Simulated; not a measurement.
**SiNH2 (doublet): PBE, BLYP, r2SCAN, B97M-V, PBE0, B3LYP, wB97M-V, B2PLYP over vertical spin and charge gaps, def2-QZVPP**

How well do these functionals follow the top wave-function level for SiNH2 (doublet) over vertical spin and charge gaps?

The runs use an electronic-structure code, Gaussian basis; def2-QZVPP, all electrons in the functionals, frozen cores in the correlation of double hybrids and RPA.

The runs, in order: PBE, BLYP, r2SCAN, B97M-V, PBE0, B3LYP, wB97M-V, B2PLYP, at charge 0, doublet; charge 0, quartet; charge 1, singlet; charge 1, triplet.

2 further runs of the same task are left out: 2 set aside as unsound or not needed. Runs told in other sessions of the task aren't counted.

## 1. The system

The geometry is a PBE0/def2-TZVP stationary point (not a proven minimum).

4 atoms, charge 0, spin multiplicity 2.

Atoms are counted from 1 here; the program's logs count them from 0.

Bond lengths: Si1–N2 1.705 Å, N2–H3 1.010 Å, N2–H4 1.010 Å. Angles: Si1–N2–H3 124.3°, Si1–N2–H4 124.3°, H3–N2–H4 111.4°.

No dispersion term is added; B97M-V, wB97M-V hold VV10 nonlocal correlation. B3LYP takes the VWN-RPA correlation.

The geometry shown and the zero of energy belong to the point charge 0, doublet. The yardstick, UCCSD(T), and other wave-function levels (R restricted, U unrestricted, valence and pair active spaces) come from earlier runs.

## 2. PBE, charge 0, doublet

Contents of in.yaml:

```yaml
crystal:
  periodic: [false, false, false]
  atoms:
    - {symbol: Si, position_ang: [0.000000, 0.000000, 0.645532]}
    - {symbol: N, position_ang: [0.000000, 0.000000, -1.059936]}
    - {symbol: H, position_ang: [0.000000, 0.834992, -1.628999]}
    - {symbol: H, position_ang: [0.000000, -0.834993, -1.628999]}
basis:
  gaussian: {orbitals: "def2-QZVPP.json"}
magnetization: {spin_polarized: true, initial_magnetization: 1}
hamiltonian: {xc: {name: PBE}}
output: {orbitals: {seedname: orbitals}}
```

On the command line:

```
$ dft run in.yaml --threads 1 --pin off --events-out ev --progress --plain --max-ram 2393MiB
```

Standard output, cut to the lines that bear on the results:

```text
Functional definition: PBE
  name "PBE"
  cite "Perdew, Burke & Ernzerhof, Phys. Rev. Lett. 77, 3865 (1996) doi:10.1103/PhysRevLett.77.3865"
  parent pbe
[...]
656 factors; their error is unknown
[...]
mean field -9394.43733448 eV, -345.2392042637 hartree, gradient 4.4e-5 eV, S^2 0.757057; 4 other end points of the search recorded, 0 dependent functions left out
reference -9394.43737103 eV, -345.2392056071 hartree; 12, 11 occupied and 175, 176 virtual orbitals, 656 factors
Total energy: -9394.43737103 eV, -345.2392056071 hartree
```

Run time: 8.5 s. Hardware: 1 thread of Arm Neoverse V2, shared host; peak memory 0.3 GiB.

From the report: ⟨S²⟩ of the determinant 0.757 (pure doublet: 0.75).

## 3. PBE, charge 0, quartet

in.yaml, as its differences from that of step 2:

```diff
@@ -9,3 +9,3 @@
   gaussian: {orbitals: "def2-QZVPP.json"}
-magnetization: {spin_polarized: true, initial_magnetization: 1}
+magnetization: {spin_polarized: true, initial_magnetization: 3}
 hamiltonian: {xc: {name: PBE}}
```

Same command.

Standard output, cut to the lines that bear on the results:

```text
Functional definition: PBE
  name "PBE"
  cite "Perdew, Burke & Ernzerhof, Phys. Rev. Lett. 77, 3865 (1996) doi:10.1103/PhysRevLett.77.3865"
  parent pbe
[...]
656 factors; their error is unknown
[...]
mean field -9390.95337767 eV, -345.1111712126 hartree, gradient 3.0e-6 eV, S^2 3.751404; 4 other end points of the search recorded, 0 dependent functions left out
reference -9390.95341463 eV, -345.1111725708 hartree; 13, 10 occupied and 174, 177 virtual orbitals, 656 factors
Total energy: -9390.95341463 eV, -345.1111725708 hartree
```

Run time: 9 s. Hardware: 1 thread of Arm Neoverse V2, shared host; peak memory 0.29 GiB.

From the report: ⟨S²⟩ of the determinant 3.751 (pure quartet: 3.75).

From charge 0, doublet: +80.3 kcal/mol.

## 4. PBE, charge 1, singlet

in.yaml, as its differences from that of step 3:

```diff
@@ -9,3 +9,3 @@
   gaussian: {orbitals: "def2-QZVPP.json"}
-magnetization: {spin_polarized: true, initial_magnetization: 3}
+total_charge: 1
 hamiltonian: {xc: {name: PBE}}
```

The command is unchanged.

Standard output, cut to the lines that bear on the results:

```text
Functional definition: PBE
  name "PBE"
  cite "Perdew, Burke & Ernzerhof, Phys. Rev. Lett. 77, 3865 (1996) doi:10.1103/PhysRevLett.77.3865"
  parent pbe
[...]
656 factors; their error is unknown
[...]
mean field -9387.46562717 eV, -344.9829987458 hartree, gradient 4.4e-5 eV, S^2 0.000000; 0 other end points of the search recorded, 0 dependent functions left out
reference -9387.46565927 eV, -344.9829999255 hartree; 11, 11 occupied and 176, 176 virtual orbitals, 656 factors
Total energy: -9387.46565927 eV, -344.9829999255 hartree
```

Run time: 2.2 s. Hardware: 1 thread of Arm Neoverse V2, shared host.

From charge 0, doublet: +160.8 kcal/mol.

## 5. PBE, charge 1, triplet

in.yaml, as its differences from that of step 4:

```diff
@@ -10,2 +10,3 @@
 total_charge: 1
+magnetization: {spin_polarized: true, initial_magnetization: 2}
 hamiltonian: {xc: {name: PBE}}
```

Launched as before.

Standard output, cut to the lines that bear on the results:

```text
Functional definition: PBE
  name "PBE"
  cite "Perdew, Burke & Ernzerhof, Phys. Rev. Lett. 77, 3865 (1996) doi:10.1103/PhysRevLett.77.3865"
  parent pbe
[...]
656 factors; their error is unknown
[...]
mean field -9384.18171819 eV, -344.8623173165 hartree, gradient 1.1e-5 eV, S^2 2.013021; 11 other end points of the search recorded, 0 dependent functions left out
reference -9384.18175865 eV, -344.8623188035 hartree; 12, 10 occupied and 175, 177 virtual orbitals, 656 factors
Total energy: -9384.18175865 eV, -344.8623188035 hartree
```

Wall time 23 s (1 thread of Arm Neoverse V2, shared host); peak memory 0.33 GiB.

From the report: ⟨S²⟩ of the determinant 2.013 (pure triplet: 2.00).

From charge 0, doublet: +236.5 kcal/mol.

## 6. BLYP, charge 0, doublet

in.yaml, as its differences from that of step 5:

```diff
@@ -9,5 +9,3 @@
   gaussian: {orbitals: "def2-QZVPP.json"}
-total_charge: 1
-magnetization: {spin_polarized: true, initial_magnetization: 2}
-hamiltonian: {xc: {name: PBE}}
-output: {orbitals: {seedname: orbitals}}
+magnetization: {spin_polarized: true, initial_magnetization: 1}
+hamiltonian: {xc: {name: BLYP}}
```

Launched as before.

Standard output, cut to the lines that bear on the results:

```text
Functional definition: BLYP
  name "BLYP"
  cite "Becke, Phys. Rev. A 38, 3098 (1988) doi:10.1103/PhysRevA.38.3098"
  cite "Lee, Yang & Parr, Phys. Rev. B 37, 785 (1988) doi:10.1103/PhysRevB.37.785"
[...]
656 factors; their error is unknown
[...]
mean field -9399.98541149 eV, -345.4430923333 hartree, gradient 2.7e-5 eV, S^2 0.754926; 4 other end points of the search recorded, 0 dependent functions left out
reference -9399.98567595 eV, -345.4431020520 hartree; 12, 11 occupied and 175, 176 virtual orbitals, 656 factors
Total energy: -9399.98567595 eV, -345.4431020520 hartree
```

Run time: 8.5 s. Hardware: 1 thread of Arm Neoverse V2, shared host; peak memory 0.3 GiB.

From the report: ⟨S²⟩ of the determinant 0.755 (pure doublet: 0.75).

## 7. BLYP, charge 0, quartet

in.yaml, as its differences from that of step 6:

```diff
@@ -9,3 +9,3 @@
   gaussian: {orbitals: "def2-QZVPP.json"}
-magnetization: {spin_polarized: true, initial_magnetization: 1}
+magnetization: {spin_polarized: true, initial_magnetization: 3}
 hamiltonian: {xc: {name: BLYP}}
```

Same command.

Standard output, cut to the lines that bear on the results:

```text
Functional definition: BLYP
  name "BLYP"
  cite "Becke, Phys. Rev. A 38, 3098 (1988) doi:10.1103/PhysRevA.38.3098"
  cite "Lee, Yang & Parr, Phys. Rev. B 37, 785 (1988) doi:10.1103/PhysRevB.37.785"
[...]
656 factors; their error is unknown
[...]
mean field -9396.20165902 eV, -345.3040419946 hartree, gradient 2.3e-5 eV, S^2 3.751662; 4 other end points of the search recorded, 0 dependent functions left out
reference -9396.20191731 eV, -345.3040514866 hartree; 13, 10 occupied and 174, 177 virtual orbitals, 656 factors
Total energy: -9396.20191731 eV, -345.3040514866 hartree
```

Run time: 9.5 s. Hardware: 1 thread of Arm Neoverse V2, shared host; peak memory 0.3 GiB.

From the report: ⟨S²⟩ of the determinant 3.752 (pure quartet: 3.75).

From charge 0, doublet: +87.3 kcal/mol.

## 8. BLYP, charge 1, singlet

in.yaml, as its differences from that of step 7:

```diff
@@ -9,3 +9,3 @@
   gaussian: {orbitals: "def2-QZVPP.json"}
-magnetization: {spin_polarized: true, initial_magnetization: 3}
+total_charge: 1
 hamiltonian: {xc: {name: BLYP}}
```

Launched as before.

Standard output, cut to the lines that bear on the results:

```text
Functional definition: BLYP
  name "BLYP"
  cite "Becke, Phys. Rev. A 38, 3098 (1988) doi:10.1103/PhysRevA.38.3098"
  cite "Lee, Yang & Parr, Phys. Rev. B 37, 785 (1988) doi:10.1103/PhysRevB.37.785"
[...]
656 factors; their error is unknown
[...]
mean field -9393.21609298 eV, -345.1943244664 hartree, gradient 1.5e-5 eV, S^2 0.000000; 0 other end points of the search recorded, 0 dependent functions left out
reference -9393.21634462 eV, -345.1943337141 hartree; 11, 11 occupied and 176, 176 virtual orbitals, 656 factors
Total energy: -9393.21634462 eV, -345.1943337141 hartree
```

Run time: 2.5 s. Hardware: 1 thread of Arm Neoverse V2, shared host.

From charge 0, doublet: +156.1 kcal/mol.

## 9. BLYP, charge 1, triplet

in.yaml, as its differences from that of step 8:

```diff
@@ -10,2 +10,3 @@
 total_charge: 1
+magnetization: {spin_polarized: true, initial_magnetization: 2}
 hamiltonian: {xc: {name: BLYP}}
```

Same command.

Standard output, cut to the lines that bear on the results:

```text
Functional definition: BLYP
  name "BLYP"
  cite "Becke, Phys. Rev. A 38, 3098 (1988) doi:10.1103/PhysRevA.38.3098"
  cite "Lee, Yang & Parr, Phys. Rev. B 37, 785 (1988) doi:10.1103/PhysRevB.37.785"
[...]
656 factors; their error is unknown
[...]
mean field -9389.71087187 eV, -345.0655099668 hartree, gradient 1.4e-6 eV, S^2 2.006500; 12 other end points of the search recorded, 0 dependent functions left out
reference -9389.71113697 eV, -345.0655197088 hartree; 12, 10 occupied and 175, 177 virtual orbitals, 656 factors
Total energy: -9389.71113697 eV, -345.0655197088 hartree
```

It took 31 s on 1 thread of Arm Neoverse V2, shared host; peak memory 0.37 GiB.

From the report: ⟨S²⟩ of the determinant 2.007 (pure triplet: 2.00).

From charge 0, doublet: +236.9 kcal/mol.

## 10. r2SCAN, charge 0, doublet

in.yaml, as its differences from that of step 9:

```diff
@@ -9,4 +9,3 @@
   gaussian: {orbitals: "def2-QZVPP.json"}
-total_charge: 1
-magnetization: {spin_polarized: true, initial_magnetization: 2}
-hamiltonian: {xc: {name: BLYP}}
+magnetization: {spin_polarized: true, initial_magnetization: 1}
+hamiltonian: {xc: {name: r2SCAN}}
```

Launched as before.

Standard output, cut to the lines that bear on the results:

```text
Functional definition: r2SCAN
  name "r2SCAN"
  cite "Furness, Kaplan, Ning, Perdew & Sun, J. Phys. Chem. Lett. 11, 8208 (2020) doi:10.1021/acs.jpclett.0c02405"
  cite "Furness, Kaplan, Ning, Perdew & Sun, J. Phys. Chem. Lett. 11, 9248 (2020) doi:10.1021/acs.jpclett.0c03077"
  parent r2scan
[...]
656 factors; their error is unknown
[...]
mean field -9398.58690854 eV, -345.3916982980 hartree, gradient 6.5e-5 eV, S^2 0.763391; 4 other end points of the search recorded, 0 dependent functions left out
reference -9398.58692333 eV, -345.3916988414 hartree; 12, 11 occupied and 175, 176 virtual orbitals, 656 factors
Total energy: -9398.58692333 eV, -345.3916988414 hartree
```

Run time: 19 s. Hardware: 1 thread of Arm Neoverse V2, shared host; peak memory 0.34 GiB.

From the report: ⟨S²⟩ of the determinant 0.763 (pure doublet: 0.75).

## 11. r2SCAN, charge 0, quartet

in.yaml, as its differences from that of step 10:

```diff
@@ -9,3 +9,3 @@
   gaussian: {orbitals: "def2-QZVPP.json"}
-magnetization: {spin_polarized: true, initial_magnetization: 1}
+magnetization: {spin_polarized: true, initial_magnetization: 3}
 hamiltonian: {xc: {name: r2SCAN}}
```

Same command.

Standard output, cut to the lines that bear on the results:

```text
Functional definition: r2SCAN
  name "r2SCAN"
  cite "Furness, Kaplan, Ning, Perdew & Sun, J. Phys. Chem. Lett. 11, 8208 (2020) doi:10.1021/acs.jpclett.0c02405"
  cite "Furness, Kaplan, Ning, Perdew & Sun, J. Phys. Chem. Lett. 11, 9248 (2020) doi:10.1021/acs.jpclett.0c03077"
  parent r2scan
[...]
656 factors; their error is unknown
[...]
mean field -9395.42143911 eV, -345.2753694418 hartree, gradient 7.7e-5 eV, S^2 3.753415; 0 other end points of the search recorded, 0 dependent functions left out
reference -9395.42145449 eV, -345.2753700073 hartree; 13, 10 occupied and 174, 177 virtual orbitals, 656 factors
Total energy: -9395.42145449 eV, -345.2753700073 hartree
```

Run time: 8.5 s. Hardware: 1 thread of Arm Neoverse V2, shared host.

From the report: ⟨S²⟩ of the determinant 3.753 (pure quartet: 3.75).

From charge 0, doublet: +73.0 kcal/mol.

## 12. r2SCAN, charge 1, singlet

in.yaml, as its differences from that of step 11:

```diff
@@ -9,3 +9,3 @@
   gaussian: {orbitals: "def2-QZVPP.json"}
-magnetization: {spin_polarized: true, initial_magnetization: 3}
+total_charge: 1
 hamiltonian: {xc: {name: r2SCAN}}
```

The command is unchanged.

Standard output, cut to the lines that bear on the results:

```text
Functional definition: r2SCAN
  name "r2SCAN"
  cite "Furness, Kaplan, Ning, Perdew & Sun, J. Phys. Chem. Lett. 11, 8208 (2020) doi:10.1021/acs.jpclett.0c02405"
  cite "Furness, Kaplan, Ning, Perdew & Sun, J. Phys. Chem. Lett. 11, 9248 (2020) doi:10.1021/acs.jpclett.0c03077"
  parent r2scan
[...]
656 factors; their error is unknown
[...]
mean field -9391.49524660 eV, -345.1310845283 hartree, gradient 1.6e-5 eV, S^2 0.000000; 0 other end points of the search recorded, 0 dependent functions left out
reference -9391.49525645 eV, -345.1310848906 hartree; 11, 11 occupied and 176, 176 virtual orbitals, 656 factors
Total energy: -9391.49525645 eV, -345.1310848906 hartree
```

Wall time 4.2 s (1 thread of Arm Neoverse V2, shared host).

From charge 0, doublet: +163.5 kcal/mol.

## 13. r2SCAN, charge 1, triplet

in.yaml, as its differences from that of step 12:

```diff
@@ -10,2 +10,3 @@
 total_charge: 1
+magnetization: {spin_polarized: true, initial_magnetization: 2}
 hamiltonian: {xc: {name: r2SCAN}}
```

Same command.

Standard output, cut to the lines that bear on the results:

```text
Functional definition: r2SCAN
  name "r2SCAN"
  cite "Furness, Kaplan, Ning, Perdew & Sun, J. Phys. Chem. Lett. 11, 8208 (2020) doi:10.1021/acs.jpclett.0c02405"
  cite "Furness, Kaplan, Ning, Perdew & Sun, J. Phys. Chem. Lett. 11, 9248 (2020) doi:10.1021/acs.jpclett.0c03077"
  parent r2scan
[...]
656 factors; their error is unknown
[...]
mean field -9388.47126779 eV, -345.0199553569 hartree, gradient 3.4e-5 eV, S^2 2.019122; 8 other end points of the search recorded, 0 dependent functions left out
reference -9388.47128265 eV, -345.0199559030 hartree; 12, 10 occupied and 175, 177 virtual orbitals, 656 factors
Total energy: -9388.47128265 eV, -345.0199559030 hartree
```

It took 37 s on 1 thread of Arm Neoverse V2, shared host; peak memory 0.39 GiB.

From the report: ⟨S²⟩ of the determinant 2.019 (pure triplet: 2.00).

From charge 0, doublet: +233.3 kcal/mol.

(Part 1 of 3 ends here.)
